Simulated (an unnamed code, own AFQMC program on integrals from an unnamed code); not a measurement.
# CHN (singlet): AFQMC on the coupled-cluster ladder at distance N1–C2 = 1.859 Å, cc-pVDZ

How near does AFQMC come to the top of the ladder for CHN (singlet)?

The runs use the unnamed code, Gaussian basis, and an in-house AFQMC program on its integrals; all values are calculated; cc-pVDZ, frozen cores.

To be run: PBE (unrestricted); r2SCAN (unrestricted); PBE0 (unrestricted); B3LYP (unrestricted); wB97M-V (unrestricted); B2PLYP (unrestricted); CCSD(T) on RHF; CCSDT(Q) on RHF; Phaseless AFQMC, CISD trial on RHF; Phaseless AFQMC, single-determinant trial on RHF; UHF; CCSD(T) on UHF; CCSDT(Q) on UHF; Phaseless AFQMC, CISD trial on UHF; Phaseless AFQMC, single-determinant trial on UHF.

4 further runs of the same task are left out: 4 that didn't finish.

**1. The system**

The geometry derives from a PBE0/def2-TZVP stationary point (not a proven minimum). One bond is set to the value named and the two fragments are kept rigid.

3 atoms, charge 0, spin multiplicity 1.

Atoms are counted from 1 here; the program's logs count them from 0.

Bond lengths: C2–H3 1.069 Å.

**2. PBE (unrestricted)**

File in.yaml:

```yaml
crystal:
  periodic: [false, false, false]
  atoms:
    - {symbol: N, position_ang: [0.000000, 0.000000, 1.595575]}
    - {symbol: C, position_ang: [0.000000, 0.000000, -0.263425]}
    - {symbol: H, position_ang: [0.000000, 0.000000, -1.332150]}
basis:
  gaussian: {orbitals: cc-pVDZ}
magnetization: {spin_polarized: true, initial_magnetization: 0}
hamiltonian: {xc: {name: PBE}}
output: {orbitals: {seedname: orbitals}}
```

Launch:

```
dft run in.yaml --threads 1 --pin off --events-out ev --progress --plain --max-ram 1382MiB
```

The log of the run:

```text
Functional definition: PBE
  name "PBE"
  cite "Perdew, Burke & Ernzerhof, Phys. Rev. Lett. 77, 3865 (1996) doi:10.1103/PhysRevLett.77.3865"
  parent pbe
  parameter kappa = 0.804
  parameter beta = 0.06672455060314922
  exchange = pbe_x(kappa = kappa, mu = beta*pi^2/3)
  correlation = pbe_c(beta = beta)
315 factors; integrals over basis functions are off by at most 1.0e-3 eV
mean field evaluation 1: about -2530.3257 eV, gradient 1.5e1 eV
mean field evaluation 2: about -2477.8446 eV, gradient 8.1e1 eV
mean field evaluation 4: about -2521.0217 eV, gradient 4.5e1 eV
mean field evaluation 8: about -2531.3595 eV, gradient 1.0e-5 eV
mean field evaluation 16: about -2531.8226 eV, gradient 1.5e0 eV
mean field evaluation 32: about -2531.8521 eV, gradient 7.7e-2 eV
mean field -2531.84995987 eV, -93.0437698757 hartree, gradient 1.5e-5 eV, S^2 1.209027; 4 other end points of the search recorded, 0 dependent functions left out
reference -2531.84997677 eV, -93.0437704967 hartree; 7, 7 occupied and 26, 26 virtual orbitals, 315 factors
Total energy: -2531.84997677 eV, -93.0437704967 hartree
```

Run time: 1.4 s. Hardware: 1 thread of Arm Neoverse V2, shared host.

From the report: ⟨S²⟩ of the determinant 1.209 (pure singlet: 0.00). The determinant is far from a pure spin state, so its energy mixes those of several spin states (harmless only where they are near-degenerate, as at dissociation).

**3. r2SCAN (unrestricted)**

Changes to in.yaml since step 2:

```diff
@@ -9,3 +9,2 @@
 magnetization: {spin_polarized: true, initial_magnetization: 0}
-hamiltonian: {xc: {name: PBE}}
-output: {orbitals: {seedname: orbitals}}
+hamiltonian: {xc: {name: r2SCAN}}
```

Launched as before.

The log of the run (excerpt; [...] marks lines left out):

```text
Functional definition: r2SCAN
  name "r2SCAN"
  cite "Furness, Kaplan, Ning, Perdew & Sun, J. Phys. Chem. Lett. 11, 8208 (2020) doi:10.1021/acs.jpclett.0c02405"
  cite "Furness, Kaplan, Ning, Perdew & Sun, J. Phys. Chem. Lett. 11, 9248 (2020) doi:10.1021/acs.jpclett.0c03077"
  parent r2scan
[...]
315 factors; integrals over basis functions are off by at most 1.0e-3 eV
[...]
mean field -2533.68835205 eV, -93.1113295421 hartree, gradient 4.0e-5 eV, S^2 1.617080; 5 other end points of the search recorded, 0 dependent functions left out
reference -2533.68835714 eV, -93.1113297293 hartree; 7, 7 occupied and 26, 26 virtual orbitals, 315 factors
Total energy: -2533.68835714 eV, -93.1113297293 hartree
```

It took 3.5 s on 1 thread of Arm Neoverse V2, shared host.

From the report: ⟨S²⟩ of the determinant 1.617 (pure singlet: 0.00). The determinant is far from a pure spin state, so its energy mixes those of several spin states (harmless only where they are near-degenerate, as at dissociation).

**4. PBE0 (unrestricted)**

Changes to in.yaml since step 3:

```diff
@@ -9,2 +9,3 @@
 magnetization: {spin_polarized: true, initial_magnetization: 0}
-hamiltonian: {xc: {name: r2SCAN}}
+hamiltonian: {xc: {name: PBE0}}
+output: {orbitals: {seedname: orbitals}}
```

The command is unchanged.

The log of the run (excerpt; [...] marks lines left out):

```text
Functional definition: PBE0
  name "PBE0"
  cite "Adamo & Barone, J. Chem. Phys. 110, 6158 (1999) doi:10.1063/1.478522"
  cite "Perdew, Burke & Ernzerhof, Phys. Rev. Lett. 77, 3865 (1996) doi:10.1103/PhysRevLett.77.3865"
  parent pbe
[...]
315 factors; integrals over basis functions are off by at most 1.0e-3 eV
[...]
mean field -2531.75053766 eV, -93.0401161768 hartree, gradient 1.9e-5 eV, S^2 1.646417; 4 other end points of the search recorded, 0 dependent functions left out
reference -2531.75055035 eV, -93.0401166433 hartree; 7, 7 occupied and 26, 26 virtual orbitals, 315 factors
Total energy: -2531.75055035 eV, -93.0401166433 hartree
```

Run time: 1.7 s. Hardware: 1 thread of Arm Neoverse V2, shared host.

From the report: ⟨S²⟩ of the determinant 1.646 (pure singlet: 0.00). The determinant is far from a pure spin state, so its energy mixes those of several spin states (harmless only where they are near-degenerate, as at dissociation).

**5. B3LYP (unrestricted)**

Changes to in.yaml since step 4:

```diff
@@ -9,3 +9,2 @@
 magnetization: {spin_polarized: true, initial_magnetization: 0}
-hamiltonian: {xc: {name: PBE0}}
-output: {orbitals: {seedname: orbitals}}
+hamiltonian: {xc: {name: B3LYP}}
```

Same command.

The log of the run (excerpt; [...] marks lines left out):

```text
Functional definition: B3LYP
  name "B3LYP"
  cite "Stephens, Devlin, Chabalowski & Frisch, J. Phys. Chem. 98, 11623 (1994) doi:10.1021/j100096a001"
  cite "Becke, Phys. Rev. A 38, 3098 (1988) doi:10.1103/PhysRevA.38.3098"
  cite "Lee, Yang & Parr, Phys. Rev. B 37, 785 (1988) doi:10.1103/PhysRevB.37.785"
  cite "Vosko, Wilk & Nusair, Can. J. Phys. 58, 1200 (1980) doi:10.1139/p80-159"
[...]
315 factors; integrals over basis functions are off by at most 1.0e-3 eV
[...]
mean field -2534.85656752 eV, -93.1542606688 hartree, gradient 8.5e-5 eV, S^2 1.495405; 4 other end points of the search recorded, 0 dependent functions left out
reference -2534.85670073 eV, -93.1542655643 hartree; 7, 7 occupied and 26, 26 virtual orbitals, 315 factors
Total energy: -2534.85670073 eV, -93.1542655643 hartree
```

Wall time 1.7 s (1 thread of Arm Neoverse V2, shared host).

From the report: ⟨S²⟩ of the determinant 1.495 (pure singlet: 0.00). The determinant is far from a pure spin state, so its energy mixes those of several spin states (harmless only where they are near-degenerate, as at dissociation).

**6. wB97M-V (unrestricted)**

Changes to in.yaml since step 5:

```diff
@@ -9,2 +9,3 @@
 magnetization: {spin_polarized: true, initial_magnetization: 0}
-hamiltonian: {xc: {name: B3LYP}}
+hamiltonian: {xc: {name: wB97M-V}}
+output: {orbitals: {seedname: orbitals}}
```

The command is unchanged.

The log of the run (excerpt; [...] marks lines left out):

```text
Functional definition: wB97M-V
  name "wB97M-V"
  cite "Mardirossian & Head-Gordon, J. Chem. Phys. 144, 214110 (2016) doi:10.1063/1.4952647"
  cite "Becke, J. Chem. Phys. 107, 8554 (1997) doi:10.1063/1.475007"
  cite "Vydrov & Van Voorhis, J. Chem. Phys. 133, 244103 (2010) doi:10.1063/1.3521275"
  # Of w^i u^j: cxij and so on, Table III.
[...]
  gx(w, u) = 1 - cx + cx01*u + cx10*w
  gss(w, u) = css00 + css04*u^4 + css10*w + css20*w^2 + css43*w^4*u^3
  gos(w, u) = cos00 + cos10*w + (cos20 + cos21*u)*w^2 + (cos60 + cos61*u)*w^6
[...]
      + integral(e_c_pw_mod_opposite_spin*gos(b97_w_opposite, b97_u_opposite)) + vv10(b, c)
315 factors; integrals over basis functions are off by at most 1.0e-3 eV
89 factors; integrals over basis functions are off by at most 3.5e-5 eV
[...]
mean field -2533.64697928 eV, -93.1098091209 hartree, gradient 1.6e-5 eV, S^2 1.618772; 5 other end points of the search recorded, 0 dependent functions left out
reference -2533.64699865 eV, -93.1098098330 hartree; 7, 7 occupied and 26, 26 virtual orbitals, 315 factors
Total energy: -2533.64699865 eV, -93.1098098330 hartree
```

Wall time 6.5 s (1 thread of Arm Neoverse V2, shared host).

From the report: ⟨S²⟩ of the determinant 1.619 (pure singlet: 0.00). The determinant is far from a pure spin state, so its energy mixes those of several spin states (harmless only where they are near-degenerate, as at dissociation).

**7. B2PLYP (unrestricted)**

Changes to in.yaml since step 6:

```diff
@@ -9,3 +9,3 @@
 magnetization: {spin_polarized: true, initial_magnetization: 0}
-hamiltonian: {xc: {name: wB97M-V}}
-output: {orbitals: {seedname: orbitals}}
+hamiltonian: {xc: {name: B2PLYP}}
+correlation: {electrons: outside_noble_gas}
```

The command is unchanged.

The log of the run (excerpt; [...] marks lines left out):

```text
Functional definition: B2PLYP
  name "B2PLYP"
  cite "Grimme, J. Chem. Phys. 124, 034108 (2006) doi:10.1063/1.2148954"
  cite "Becke, Phys. Rev. A 38, 3098 (1988) doi:10.1103/PhysRevA.38.3098"
  cite "Lee, Yang & Parr, Phys. Rev. B 37, 785 (1988) doi:10.1103/PhysRevB.37.785"
[...]
315 factors; integrals over basis functions are off by at most 1.0e-3 eV
[...]
mean field -2530.38436508 eV, -92.9899102607 hartree, gradient 2.7e-6 eV, S^2 1.925643; 7 other end points of the search recorded, 0 dependent functions left out
2 core orbitals not correlated: weight in the atoms' cores, before any rotation towards them, 1.000 or more for the frozen orbitals, at most 0.000 for the correlated occupied ones
reference -2530.38444993 eV, -92.9899133788 hartree; 5, 5 occupied and 26, 26 virtual orbitals, 315 factors
second order -6.57290712 eV of doubles, -0.00000000 eV of singles
Total energy: -2532.15913486 eV, -93.0551318469 hartree
```

Wall time 2.5 s (1 thread of Arm Neoverse V2, shared host).

From the report: ⟨S²⟩ of the determinant 1.926 (pure singlet: 0.00). The determinant is far from a pure spin state, so its energy mixes those of several spin states (harmless only where they are near-degenerate, as at dissociation).

**8. CCSD(T) on RHF**

Changes to in.yaml since step 7:

```diff
@@ -8,4 +8,3 @@
   gaussian: {orbitals: cc-pVDZ}
-magnetization: {spin_polarized: true, initial_magnetization: 0}
-hamiltonian: {xc: {name: B2PLYP}}
-correlation: {electrons: outside_noble_gas}
+magnetization: {spin_polarized: false}
+correlation: {method: ccsd_t, electrons: outside_noble_gas, hamiltonian_folder: ham}
```

Same command.

The log of the run (excerpt; [...] marks lines left out):

```text
Functional definition: HF
  name "HF"
  cite "Fock, Z. Phys. 61, 126 (1930) doi:10.1007/BF01340294"
  parent pbe
[...]
315 factors; integrals over basis functions are off by at most 1.0e-3 eV
[...]
mean field -2516.98612562 eV, -92.4975340421 hartree, gradient 1.9e-6 eV, S^2 0.000000; 8 other end points of the search recorded, 0 dependent functions left out; unrestricted orbitals would lower it
[...]
determinant -2516.98612562 eV, -92.4975340421 hartree, with singles and doubles -2527.27901036 eV, -92.8757905796 hartree
determinant -2516.38717939 eV, -92.4755231742 hartree, with singles and doubles -2527.55016897 eV, -92.8857554745 hartree
determinant -2514.77272487 eV, -92.4161930648 hartree, with singles and doubles -2521.89764935 eV, -92.6780292100 hartree
determinant -2516.98612562 eV, -92.4975340421 hartree, with singles and doubles -2527.84546722 eV, -92.8966074853 hartree
determinant -2516.38717939 eV, -92.4755231742 hartree, with singles and doubles -2527.58364237 eV, -92.8869855994 hartree
unrestricted determinant -2522.38537177 eV, -92.6959526782 hartree, S^2 2.3384
2 core orbitals not correlated: weight in the atoms' cores, before any rotation towards them, 1.000 or more for the frozen orbitals, at most 0.000 for the correlated occupied ones
reference -2516.38717939 eV, -92.4755231742 hartree; 5, 5 occupied and 26, 26 virtual orbitals, 315 factors
second order -11.65796962 eV of doubles, -0.00000000 eV of singles
cycle   1  -8.58578706 eV  change     2.1e0 eV  update   3.7e-1
[...]
cycle  15  -11.19645423 eV  change   -1.2e-5 eV  update   1.2e-6
perturbative correction -1.46672656 eV, -0.0539012069 hartree
WARN: these amplitudes may be one of several solutions (largest doubles amplitude 0.28, level shift 1.67 eV)
Total energy: -2529.05036018 eV, -92.9408864848 hartree
```

Wall time 1.1 s (1 thread of Arm Neoverse V2, shared host).

From the report: correlation -12.6632 eV; T1 0.112; largest double amplitude 0.28. The report flags that the cluster equations may have other roots.

This run also writes the integrals to the folder ham.

**9. CCSDT(Q) on RHF**

Changes to in.yaml since step 8:

```diff
@@ -9,2 +9,2 @@
 magnetization: {spin_polarized: false}
-correlation: {method: ccsd_t, electrons: outside_noble_gas, hamiltonian_folder: ham}
+correlation: {method: ccsdt_q, electrons: outside_noble_gas}
```

Same command.

The log of the run (excerpt; [...] marks lines left out):

```text
Functional definition: HF
  name "HF"
  cite "Fock, Z. Phys. 61, 126 (1930) doi:10.1007/BF01340294"
  parent pbe
[...]
573 factors; integrals over basis functions are off by at most 1.2e-7 eV
[...]
mean field -2516.98616775 eV, -92.4975355902 hartree, gradient 1.9e-6 eV, S^2 0.000000; 8 other end points of the search recorded, 0 dependent functions left out; unrestricted orbitals would lower it
[...]
determinant -2516.98616775 eV, -92.4975355902 hartree, with singles and doubles -2527.27907873 eV, -92.8757930920 hartree
determinant -2516.38724246 eV, -92.4755254918 hartree, with singles and doubles -2527.56146460 eV, -92.8861705814 hartree
determinant -2514.77276097 eV, -92.4161943913 hartree, with singles and doubles -2521.89771844 eV, -92.6780317491 hartree
determinant -2516.98616775 eV, -92.4975355902 hartree, with singles and doubles -2527.84547692 eV, -92.8966078416 hartree
determinant -2516.38724246 eV, -92.4755254918 hartree, with singles and doubles -2527.58367358 eV, -92.8869867462 hartree
unrestricted determinant -2522.38538358 eV, -92.6959531123 hartree, S^2 2.3385
2 core orbitals not correlated: weight in the atoms' cores, before any rotation towards them, 1.000 or more for the frozen orbitals, at most 0.000 for the correlated occupied ones
reference -2516.38724246 eV, -92.4755254918 hartree; 5, 5 occupied and 26, 26 virtual orbitals, 573 factors
second order -11.65796934 eV of doubles, -0.00000000 eV of singles
cycle   1  -8.58577645 eV  change     2.1e0 eV  update   4.0e-1
[...]
cycle  21  -12.53601139 eV  change    8.0e-7 eV  update   5.8e-7
perturbative correction -0.25742430 eV, -0.0094601684 hartree
WARN: these amplitudes may be one of several solutions (largest doubles amplitude 0.39, level shift 1.67 eV)
Total energy: -2529.18067815 eV, -92.9456755816 hartree
```

Wall time 3.3 s (1 thread of Arm Neoverse V2, shared host).

From the report: correlation -12.7934 eV; T1 0.112; largest double amplitude 0.39. The report flags that the cluster equations may have other roots.

**10. Phaseless AFQMC, CISD trial on RHF**

It reads the integrals that the CCSD(T) run on this determinant wrote.

Launch:

```
afqmc ham --method phaseless --trial cisd --walkers 60 --populations 1 --least-time 40 --time-step 0.005 --steps-per-block 50 --equilibration-blocks 40 --max-blocks 300 --target-error 0.00076 --factor-cut 1e-05 --seed 2747 --release-times 0.24,0.51,0.99,1.62,2.4 --release-step 0.03 --release-every 4 --taylor-order 6
```

The log of the run:

```text
orbitals 31  electrons 5 5  factors 219 of 315
reference energy -92.47552317 Eh
CCSD correlation -0.41146095 Eh in 14 cycles, weight of the determinant in the CISD state 0.6071
energy of the start -92.886984 Eh
 block  time / (1/Eh)  mean weight  energy / Eh
     1     0.250  0.9989  -92.880649
     2     0.500  0.9951  -92.890472
     3     0.750  1.0003  -92.899984
     4     1.000  0.9998  -92.905114
     5     1.250  1.0024  -92.919416
     6     1.500  1.0017  -92.917294
     7     1.750  1.0005  -92.936617
     8     2.000  1.0019  -92.913540
     9     2.250  1.0008  -92.894375
    10     2.500  1.0000  -92.916961
    17     4.250  0.9989  -92.911674
    25     6.250  0.9987  -92.941112
    33     8.250  1.0013  -92.955354
    41    10.250  0.9995  -92.966869
    49    12.250  0.9995  -92.885627
    57    14.250  0.9992  -92.918816
    65    16.250  0.9997  -92.880584
    73    18.250  1.0013  -92.939209
    81    20.250  1.0027  -92.943947
    89    22.250  1.0015  -92.901926
    97    24.250  0.9999  -92.935308
   105    26.250  1.0018  -92.988539
   113    28.250  0.9989  -92.937498
   121    30.250  0.9995  -92.892508
   129    32.250  1.0006  -92.917045
   137    34.250  1.0019  -92.950280
   145    36.250  1.0016  -92.936047
   153    38.250  1.0004  -92.946841
   161    40.250  1.0008  -92.943875
   169    42.250  1.0028  -92.892011
   177    44.250  1.0014  -92.984101
   185    46.250  1.0004  -92.973681
   193    48.250  0.9977  -92.900242
   201    50.250  0.9979  -92.920750
   209    52.250  1.0005  -92.987628
   217    54.250  0.9891  -92.897202
   225    56.250  1.0015  -92.942766
   233    58.250  0.9991  -92.887506
   241    60.250  1.0009  -92.897485
   249    62.250  0.9978  -92.931436
   257    64.250  1.0000  -92.951663
   265    66.250  1.0001  -92.937625
   273    68.250  0.9992  -92.903441
   281    70.250  0.9988  -92.939092
   289    72.250  0.9958  -92.900808
   297    74.250  0.9980  -92.914037
   305    76.250  1.0009  -92.914291
   313    78.250  0.9978  -92.884729
   321    80.250  1.0003  -92.923795
   329    82.250  1.0036  -92.915420
   337    84.250  1.0017  -92.898544
blocks merged  error / Eh  count
     1  0.002706  300
     2  0.003272  150
     4  0.004061  75
     8  0.004828  37
    16  0.005105  18
    32  0.005737  9
released: time / (1/Eh)  energy / Eh  error  mean overlap
  0.24  -92.933408  0.005142  0.9969
  0.51  -92.936077  0.003580  0.9963
  0.99  -92.938297  0.004131  0.9934
  1.62  -92.946898  0.004618  0.9569
  2.40  -92.943288  0.006971  0.9757
energy -92.932503 +/- 0.005105 Eh
```

Energy -2528.8222 ± 0.1389 eV. The run doesn't count as converged. Caveats: constraint bias not in the error; error above the target; other roots.

**11. Phaseless AFQMC, single-determinant trial on RHF**

It reads the integrals that the CCSD(T) run on this determinant wrote.

Launch:

```
afqmc ham --method phaseless --trial hf --walkers 120 --populations 1 --least-time 40 --time-step 0.005 --steps-per-block 20 --equilibration-blocks 160 --max-blocks 600 --target-error 0.00228 --factor-cut 1e-05 --seed 9266 --taylor-order 6
```

The log of the run:

```text
orbitals 31  electrons 5 5  factors 219 of 315
reference energy -92.47552317 Eh
CCSD correlation -0.41146095 Eh in 14 cycles, weight of the determinant in the CISD state 0.6071
energy of the start -92.475523 Eh
 block  time / (1/Eh)  mean weight  energy / Eh
     1     0.100  1.0025  -92.554403
     2     0.200  1.0004  -92.607251
     3     0.300  1.0021  -92.649127
     4     0.400  1.0033  -92.691336
     5     0.500  1.0005  -92.722433
     6     0.600  1.0031  -92.723993
     7     0.700  1.0029  -92.741567
     8     0.800  1.0005  -92.764985
     9     0.900  0.9999  -92.814673
    10     1.000  1.0020  -92.856367
    20     2.000  1.0030  -92.961004
    39     3.900  0.9987  -92.837409
    58     5.800  1.0023  -92.854683
    77     7.700  0.9997  -92.918182
    96     9.600  1.0006  -92.905329
   115    11.500  0.9991  -92.912267
   134    13.400  0.9995  -92.849604
   153    15.300  0.9984  -92.851752
   172    17.200  0.9990  -92.871828
   191    19.100  1.0002  -92.894800
   210    21.000  0.9995  -92.825818
   229    22.900  1.0019  -92.886156
   248    24.800  0.9991  -92.832864
   267    26.700  0.9967  -92.812067
   286    28.600  1.0000  -92.951685
   305    30.500  1.0010  -92.943200
   324    32.400  1.0035  -93.001873
   343    34.300  1.0027  -92.874393
   362    36.200  1.0010  -92.901495
   381    38.100  0.9997  -92.835529
   400    40.000  1.0017  -93.089253
   419    41.900  0.9994  -92.939619
   438    43.800  0.9995  -93.035165
   457    45.700  0.9979  -92.831704
   476    47.600  1.0006  -93.274544
   495    49.500  1.0000  -92.891063
   514    51.400  1.0005  -92.823635
   533    53.300  1.0003  -92.876372
   552    55.200  1.0019  -92.877496
   571    57.100  0.9992  -92.973870
   590    59.000  0.9998  -92.890513
   609    60.900  0.9994  -92.938175
   628    62.800  0.9986  -92.850768
   647    64.700  1.0004  -92.805603
   666    66.600  1.0004  -92.844859
   685    68.500  1.0001  -92.907254
   704    70.400  0.9982  -92.810261
   723    72.300  1.0012  -92.872592
   742    74.200  0.9992  -92.906643
blocks merged  error / Eh  count
     1  0.003349  600
     2  0.004381  300
     4  0.005646  150
     8  0.007023  75
    16  0.007708  37
    32  0.009220  18
    64  0.012336  9
energy -92.910560 +/- 0.009220 Eh
```

Energy -2528.2251 ± 0.2509 eV. The run doesn't count as converged. Caveats: constraint bias not in the error; error above the target; other roots. The error still grows with block length (0.2097 to 0.3357 eV), so the bar may be too small.

(Part 1 of 2 ends here.)
